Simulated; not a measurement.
**AlBH2 (singlet): inputs that go wrong**

2 inputs are run for AlBH2 (singlet) as typed; the log has to tell whether the result can be used and what must change.

Program: an electronic-structure code, Gaussian basis. Level of theory: the settings change from run to run. These are calculated values, not measurements.

9 further runs of the same task are left out: 1 that didn't finish, 8 set aside as unsound or not needed.

## (1) What is computed

The geometry is a PBE0/def2-TZVP stationary point (not a proven minimum).

4 atoms, charge 0, spin multiplicity 1.

Atoms are counted from 1 here; the program's logs count them from 0.

Bond lengths: B1–Al2 2.240 Å, B1–H3 1.206 Å, B1–H4 1.206 Å. Angles: Al2–B1–H3 123.6°, Al2–B1–H4 123.6°, H3–B1–H4 112.9°.

## (2) Input 1

File in.yaml:

```yaml
crystal:
  periodic: [false, false, false]
  atoms:
    - {symbol: B, position_ang: [0.000000, 0.000000, 1.484785]}
    - {symbol: Al, position_ang: [0.000000, 0.000000, -0.755666]}
    - {symbol: H, position_ang: [0.000000, 1.004980, 2.151421]}
    - {symbol: H, position_ang: [0.000000, -1.004980, 2.151421]}
basis:
  gaussian: {orbitals: 6-31G, point_charges: [{charge: -1.00, position_ang: [2.898, 0.527, -0.101]}]}
correlation: {active_space: {window: {electrons: 2, orbitals: 200}}}
```

Command:

```bash
$ dft run in.yaml --threads 1 --pin off --events-out ev --progress --plain --max-ram 2393MiB
```

The program printed:

```text
Functional definition: HF
  name "HF"
  cite "Fock, Z. Phys. 61, 126 (1930) doi:10.1007/BF01340294"
  parent pbe
  exchange = exact_x
  correlation = 0
328 factors; integrals over basis functions are off by at most 2.6e-4 eV
mean field evaluation 1: about -7283.5647 eV, gradient 9.1e0 eV
mean field evaluation 2: about -7283.5629 eV, gradient 9.1e0 eV
mean field evaluation 4: about -7284.1460 eV, gradient 5.7e-1 eV
mean field evaluation 8: about -7284.1501 eV, gradient 2.6e-3 eV
mean field -7284.15012417 eV, -267.6875796889 hartree, gradient 5.4e-6 eV, S^2 0.000000; 0 other end points of the search recorded, 0 dependent functions left out
reference -7284.15012417 eV, -267.6875796889 hartree; 10, 10 occupied and 16, 16 virtual orbitals, 328 factors
Error: 2 electrons in 200 orbitals form no window around the highest filled level of the reference
```

Run time: 0.09 s. Hardware: 1 thread of AMD EPYC 9R05, shared host.

**Diagnosis.** The run stopped with an error. The active window can't be built from these electrons and orbitals. Cure: choose counts that fit the spin, the electrons and the basis.

## (3) Input 2

File in.yaml:

```yaml
crystal:
  periodic: [false, false, false]
  atoms:
    - {symbol: B, position_ang: [0.000000, 0.000000, 1.484785]}
    - {symbol: Al, position_ang: [0.000000, 0.000000, -0.755666]}
    - {symbol: H, position_ang: [0.000000, 1.004980, 2.151421]}
    - {symbol: H, position_ang: [0.000000, -1.004980, 2.151421]}
basis:
  gaussian: {orbitals: def2-mTZVP, point_charges: [{charge: -0.50, position_ang: [4.607, 0.289, -0.975]}]}
correlation: {active_space: {ras: {orbitals: [10, 0, 37], electrons: 21, max_holes: 2, max_particles: 2}, fixed_orbitals: true}}
accuracy: high
output: {forces: true}
```

Launched as before.

The program printed:

```text
Functional definition: HF
  name "HF"
  cite "Fock, Z. Phys. 61, 126 (1930) doi:10.1007/BF01340294"
  parent pbe
  exchange = exact_x
  correlation = 0
887 factors; integrals over basis functions are off by at most 3.7e-9 eV
mean field evaluation 1: about -7283.3285 eV, gradient 1.2e1 eV
mean field evaluation 2: about -7283.3276 eV, gradient 1.2e1 eV
mean field evaluation 4: about -7284.1926 eV, gradient 1.2e0 eV
mean field evaluation 8: about -7284.2041 eV, gradient 8.5e-4 eV
mean field evaluation 16: about -7284.2021 eV, gradient 3.3e-1 eV
mean field -7284.20409190 eV, -267.6895629663 hartree, gradient 3.1e-8 eV, S^2 0.000000; 1 other end points of the search recorded, 0 dependent functions left out
reference -7284.20409190 eV, -267.6895629663 hartree; 10, 10 occupied and 37, 37 virtual orbitals, 887 factors
Error: 21 electrons in 47 orbitals form no window around the highest filled level of the reference
```

Wall time 0.21 s (1 thread of AMD EPYC 9R05, shared host).

**Diagnosis.** The run stopped with an error. The electron count of the restricted space is wrong. To mend it, count the correlated electrons again.

## (4) Summary

| input | level | ended | cause | time |
| --- | --- | --- | --- | --- |
| 1 | CASSCF(2,200)/6-31G | stopped by an error | the active window can't be built from these electrons and orbitals | 0.09 s |
| 2 | CISD/def2-mTZVP | stopped by an error | the electron count of the restricted space is wrong | 0.21 s |

2 stopped by an error.
